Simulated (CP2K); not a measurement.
**SVWN5/cc-pVTZ run of HCN (hydrogen cyanide)**

What is the vertical singlet–triplet gap of HCN (hydrogen cyanide) at SVWN5/cc-pVTZ? 

The results are computed with CP2K 2026.2.

4 further runs of the same task are left out: 4 that didn't finish.

**What was measured.**

From NIST CCCBDB, for the gas: dipole moment 2.98 D.

How close the calculation comes is told below.

## Step 1: Starting point

HCN: 3 atoms, total charge 0, spin state singlet. As SMILES, `C#N`. Geometry: relaxed at PBE0-D4/def2-TZVP.

Bond lengths: C1–N2 1.146 Å, C1–H3 1.069 Å. Angles: N2–C1–H3 180.0°.

## Step 2: The energy at SVWN5/cc-pVTZ

File molecule.inp:

```
&GLOBAL
    PROJECT_NAME molecule
    RUN_TYPE ENERGY
    PRINT_LEVEL MEDIUM
&END GLOBAL
&FORCE_EVAL
    METHOD Quickstep
    &DFT
        BASIS_SET_FILE_NAME ./cc_pvtz.basis
        POTENTIAL_FILE_NAME POTENTIAL
        &QS
            METHOD GAPW
            EPS_DEFAULT 1.0E-10
        &END QS
        &MGRID
            CUTOFF 280
            REL_CUTOFF 50
            NGRIDS 4
        &END MGRID
        # no periodic images
        &POISSON
            PERIODIC NONE
            POISSON_SOLVER MULTIPOLE
        &END POISSON
        # self-consistent field
        &SCF
            SCF_GUESS ATOMIC
            EPS_SCF 1.0E-07
            MAX_SCF 150
            ADDED_MOS 3
            &DIAGONALIZATION
                ALGORITHM STANDARD
            &END DIAGONALIZATION
            &MIXING
                METHOD DIRECT_P_MIXING
                ALPHA 0.4
            &END MIXING
        &END SCF
        &XC
            &XC_FUNCTIONAL
                &LDA_X
                &END LDA_X
                &LDA_C_VWN
                &END LDA_C_VWN
            &END XC_FUNCTIONAL
        &END XC
        # extra output
        &PRINT
            &MOMENTS
                PERIODIC F
                REFERENCE COM
                MAX_MOMENT 1
            &END MOMENTS
            &MO ON
                ENERGIES T
                OCCUPATION_NUMBERS T
                NDIGITS 6
                &EACH
                    QS_SCF 0
                &END EACH
                ADD_LAST NUMERIC
            &END MO
            &LOWDIN ON
            &END LOWDIN
            &HIRSHFELD OFF
            &END HIRSHFELD
            &MO_MOLDEN ON
                NDIGITS 8
            &END MO_MOLDEN
        &END PRINT
    &END DFT
    # atoms, cell and kinds
    &SUBSYS
        # vacuum box
        &CELL
            ABC 7.5 9.1 7.5
            PERIODIC NONE
        &END CELL
        &COORD
            SCALED T
            C    0.49888000   0.49597802   0.49887333
            N    0.53322667   0.61525275   0.53364667
            H    0.46677333   0.38474725   0.46635333
        &END COORD
        &KIND C
            BASIS_SET cc-pVTZ
            POTENTIAL ALL
            LEBEDEV_GRID 194
            RADIAL_GRID 100
        &END KIND
        &KIND N
            BASIS_SET cc-pVTZ
            POTENTIAL ALL
            LEBEDEV_GRID 194
            RADIAL_GRID 100
        &END KIND
        &KIND H
            BASIS_SET cc-pVTZ
            POTENTIAL ALL
            LEBEDEV_GRID 194
            RADIAL_GRID 100
        &END KIND
    &END SUBSYS
&END FORCE_EVAL
```

Started as:

```sh
$ OMP_NUM_THREADS=1 cp2k.psmp -i molecule.inp -o molecule.out
```

Output:

```text
CP2K| version string:                                       CP2K version 2026.2
[...]
 GLOBAL| Method name                                                        CP2K
[...]
 GLOBAL| Run type                                                         ENERGY
[...]
 DFT| Spin restricted Kohn-Sham (RKS) calculation                            RKS
 DFT| Multiplicity                                                             1
[...]
 DFT| Charge                                                                   0
[...]
 FUNCTIONAL| LDA_X:
[...]
 FUNCTIONAL| LDA_C_VWN:
[...]
 QS| Method:                                                                GAPW
[...]
 QS| Density cutoff [a.u.]:                                                140.0
[...]
 QS| Relative density cutoff [a.u.]:                                        25.0
[...]
                             - Atoms:                                          3
[...]
                             - Spherical basis functions:                     74
[...]
 Number of electrons:                                                         14
[...]
     1 P_Mix/Diag. 0.40E+00    0.3     0.98956378       -92.8117394064 -9.28E+01
[...]
    15 DIIS/Diag.  0.49E-07    0.3     0.00000006       -92.6509272651  4.26E-14
  *** SCF run converged in    15 steps ***
[...]
  Overlap energy of the core charge distribution:               0.00003587405272
  Self energy of the core charge distribution:                -78.32279732110520
  Core Hamiltonian energy:                                    -14.34524433730879
  Hartree energy:                                              28.65609390592990
  Exchange-correlation energy:                                 -4.60243434473533
[...]
                     Mulliken Population Analysis
 #  Atom  Element  Kind  Atomic population                           Net charge
       1     C        1          6.107103                             -0.107103
       2     N        2          7.038561                             -0.038561
       3     H        3          0.854336                              0.145664
 # Total charge                             14.000000                 -0.000000
[...]
  Dipole moment [Debye]
    X= -0.6728009E+00 Y= -0.2809811E+01 Z= -0.6812980E+00  Total=      2.9684787
 ENERGY| Total FORCE_EVAL ( QS ) energy [hartree]            -92.650927265092662
[...]
```

Run time: 5.1 s. Hardware: 1 thread of Arm Neoverse V1, shared host; peak memory 0.33 GiB.

## Step 3: The triplet

File molecule.xyz:

```xyz
3

C     -0.005600    -0.024400    -0.005600
N      0.252000     1.061000     0.255200
H     -0.246400    -1.036600    -0.249500
```

File run.inp:

```
&FORCE_EVAL
   METHOD Quickstep
   &DFT
      BASIS_SET_FILE_NAME ./cc_pvtz.basis
      POTENTIAL_FILE_NAME POTENTIAL
      MULTIPLICITY 3
      UKS T
      # Quickstep
      &QS
         METHOD GAPW
         EPS_DEFAULT 1.0E-10
      &END QS
      &MGRID
         CUTOFF 280
         REL_CUTOFF 50
         NGRIDS 4
      &END MGRID
      &POISSON
         PERIODIC NONE
         POISSON_SOLVER MULTIPOLE
      &END POISSON
      &SCF
         SCF_GUESS ATOMIC
         EPS_SCF 1.0E-06
         MAX_SCF 40
         &OT
            MINIMIZER DIIS
            PRECONDITIONER FULL_ALL
         &END OT
         &OUTER_SCF
            EPS_SCF 1.0E-06
            MAX_SCF 8
         &END OUTER_SCF
      &END SCF
      &XC
         &XC_FUNCTIONAL
            &LDA_X
            &END LDA_X
            &LDA_C_VWN
            &END LDA_C_VWN
         &END XC_FUNCTIONAL
      &END XC
      # extra output
      &PRINT
         &MOMENTS
            PERIODIC F
            REFERENCE COM
            MAX_MOMENT 1
         &END MOMENTS
         &MO_CUBES
            NLUMO 5
            NHOMO -1
            WRITE_CUBE F
         &END MO_CUBES
         &LOWDIN ON
         &END LOWDIN
         &HIRSHFELD OFF
         &END HIRSHFELD
         &MO_MOLDEN ON
            NDIGITS 8
            NLUMO 5
         &END MO_MOLDEN
      &END PRINT
   &END DFT
   &SUBSYS
      # box in angstrom
      &CELL
         ABC 7.5 9.1 7.5
         PERIODIC NONE
      &END CELL
      &TOPOLOGY
         COORD_FILE_NAME molecule.xyz
         COORD_FILE_FORMAT XYZ
         &CENTER_COORDINATES
         &END CENTER_COORDINATES
      &END TOPOLOGY
      &KIND C
         BASIS_SET cc-pVTZ
         POTENTIAL ALL
         LEBEDEV_GRID 194
         RADIAL_GRID 100
      &END KIND
      &KIND N
         BASIS_SET cc-pVTZ
         POTENTIAL ALL
         LEBEDEV_GRID 194
         RADIAL_GRID 100
      &END KIND
      &KIND H
         BASIS_SET cc-pVTZ
         POTENTIAL ALL
         LEBEDEV_GRID 194
         RADIAL_GRID 100
      &END KIND
   &END SUBSYS
&END FORCE_EVAL
&GLOBAL
   PROJECT_NAME run
   RUN_TYPE ENERGY
   PRINT_LEVEL MEDIUM
&END GLOBAL
```

Started as:

```sh
$ OMP_NUM_THREADS=1 cp2k.psmp -i run.inp > run.out 2>&1
```

Output:

```text
CP2K| version string:                                       CP2K version 2026.2
[...]
 GLOBAL| Method name                                                        CP2K
[...]
 GLOBAL| Run type                                                         ENERGY
[...]
 DFT| Spin unrestricted (spin-polarized) Kohn-Sham calculation               UKS
 DFT| Multiplicity                                                             3
[...]
 DFT| Charge                                                                   0
[...]
 FUNCTIONAL| LDA_X:
[...]
 FUNCTIONAL| LDA_C_VWN:
[...]
 QS| Method:                                                                GAPW
[...]
 QS| Density cutoff [a.u.]:                                                140.0
[...]
 QS| Relative density cutoff [a.u.]:                                        25.0
[...]
                             - Atoms:                                          3
[...]
                             - Spherical basis functions:                     74
[...]
 Number of electrons:                                                          8
[...]
     1 OT DIIS     0.15E+00    0.5     0.24902080       -85.3503594184 -8.54E+01
[...]
    10 OT DIIS     0.15E+00    0.6     0.00000090       -92.3852637686 -5.30E-10
  *** SCF run converged in    10 steps ***
[...]
  Overlap energy of the core charge distribution:               0.00003587409607
  Self energy of the core charge distribution:                -78.32279732110520
  Core Hamiltonian energy:                                    -13.99113534823508
  Hartree energy:                                              28.55533863729638
  Exchange-correlation energy:                                 -4.62450286978681
[...]
 WARNING : did not converge in ot_eigensolver
 number of iterations          299  exceeded maximum
 current gradient / target gradient   5.0477121080480633E-004  /    1.0000000000000001E-005
[...]
 WARNING : did not converge in ot_eigensolver
 number of iterations          299  exceeded maximum
 current gradient / target gradient   7.0682766549238064E-004  /    1.0000000000000001E-005
[...]
                     Mulliken Population Analysis
 #  Atom  Element  Kind  Atomic population (alpha,beta) Net charge  Spin moment
       1     C        1         3.604401     2.569590    -0.173991     1.034811
       2     N        2         3.970602     3.002348     0.027050     0.968254
       3     H        3         0.424997     0.428063     0.146941    -0.003066
 # Total charge and spin        8.000000     6.000000     0.000000     2.000000
[...]
  Dipole moment [Debye]
    X= -0.5095148E+00 Y= -0.2133002E+01 Z= -0.5166060E+00  Total=      2.2530389
[...]
 WARNING : did not converge in ot_eigensolver
 number of iterations          299  exceeded maximum
 current gradient / target gradient   5.0477121088657534E-004  /    1.0000000000000001E-005
[...]
 WARNING : did not converge in ot_eigensolver
 number of iterations          299  exceeded maximum
 current gradient / target gradient   7.0682766510418737E-004  /    1.0000000000000001E-005
[...]
 HOMO - LUMO gap [eV] :    0.398720
 ENERGY| Total FORCE_EVAL ( QS ) energy [hartree]            -92.385263768605597
[...]
```

Wall time 35 s (1 thread of Arm Neoverse V1, shared host); peak memory 0.35 GiB.

## Step 4: Summary of results

Level: SVWN5/cc-pVTZ.

```
                                        quantity         value
                           singlet: total energy  -92.65093 Eh
                          singlet: dipole moment        2.97 D
                            singlet: HOMO energy      -9.07 eV
                            singlet: LUMO energy      -0.99 eV
                          singlet: HOMO–LUMO gap       8.08 eV
                           triplet: total energy  -92.38526 Eh
                          triplet: dipole moment        2.25 D
     triplet: HOMO energy (highest over α and β)      -2.36 eV
                                   triplet: ⟨S²⟩         2.003
vertical energy of the triplet above the singlet      7.229 eV
```

**Reading.** At this shape the triplet lies 7.23 eV (167 kcal/mol) above the singlet. At SVWN5/cc-pVTZ: The measured dipole moment is 2.98 D (NIST CCCBDB); the computed value is 0.01 D (0.4 %) too low.
